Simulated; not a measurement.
# Where PBE holds and where it fails for tetradymite Bi2Se3

Programs: an electronic-structure code.

```json
[
 {"property": "lattice constant a (Å)", "PBE": "4.190", "LDA": "4.104", "HSE06": "4.145", "reference": "4.143*", "PBE less reference": "+1.13 %"},
 {"property": "lattice parameter c (Å)", "PBE": "31.380", "LDA": "27.918", "HSE06": "31.228", "reference": "28.636*", "PBE less reference": "+9.58 %"},
 {"property": "cohesive energy (eV/atom)", "PBE": "2.98", "LDA": "3.87", "HSE06": "2.74", "reference": "–", "PBE less reference": "–"},
 {"property": "band gap (eV), at the measured cell, all with SOC", "PBE": "0.24", "LDA": "0.24", "HSE06": "0.15", "reference": "0.3*", "PBE less reference": "-0.06 eV"},
 {"property": "formation enthalpy (eV/atom)", "PBE": "-0.392", "LDA": "-0.366", "HSE06": "-0.388", "reference": "-0.291 ± 0.007*", "PBE less reference": "-0.101 eV/atom"},
 {"property": "interlayer binding energy (meV/Å²)", "PBE": "1.0", "LDA": "16.7", "HSE06": "–", "reference": "–", "PBE less reference": "–"},
 {"property": "direct gap at Γ (eV), at the measured cell, all with SOC", "PBE": "0.37", "LDA": "0.46", "HSE06": "0.15", "reference": "–", "PBE less reference": "–"}
]
```

PBE is well off the measurement for the lattice constant a (+1.13 %); lattice parameter c (+9.58 %).  In between, or not called against an uncorrected reference: band gap (-0.06 eV), formation enthalpy (-0.101 eV/atom). Where no measured value is used, PBE differs from HSE06 by +0.24 eV/atom in the cohesive energy; from LDA by -94 % in the interlayer binding energy; from HSE06 by +0.22 eV in the direct gap at Γ.

A star marks values at room or unstated temperature without corrections; heat and zero-point motion as a rule enlarge cells and lower moduli and gaps.

Called well off clearly beyond 0.30 eV for the band gap, 0.200 eV/atom for the formation enthalpy (bounds picked here from the quality of each reference); the lattice constant a is called against an uncorrected reference, since a correction would as a rule widen the miss or is far smaller; the lattice parameter c is called against an uncorrected reference, since a correction would as a rule widen the miss or is far smaller.

The references are measured values: lattice constant a unstated, lattice parameter c unstated, band gap unstated, formation enthalpy room temperature, unchecked.

Unless a row names a cell, each level is at its own relaxed cell.

Density-functional gaps are differences of (generalised) Kohn–Sham levels.

Caveats: the cell comes from a level without a dispersion term, which matters for the spacing of layers, chains or molecules (PBE, LDA, HSE06). The program's density-functional and Hartree–Fock values are scalar-relativistic unless marked +SOC, with PAW data made under PBE.

References as tabulated in Luo et al. (2012), arXiv:1308.1523; Park and Ryu (2016), arXiv:1610.06451; Wang et al. (2021), doi:10.1038/s41598-021-94550-5.
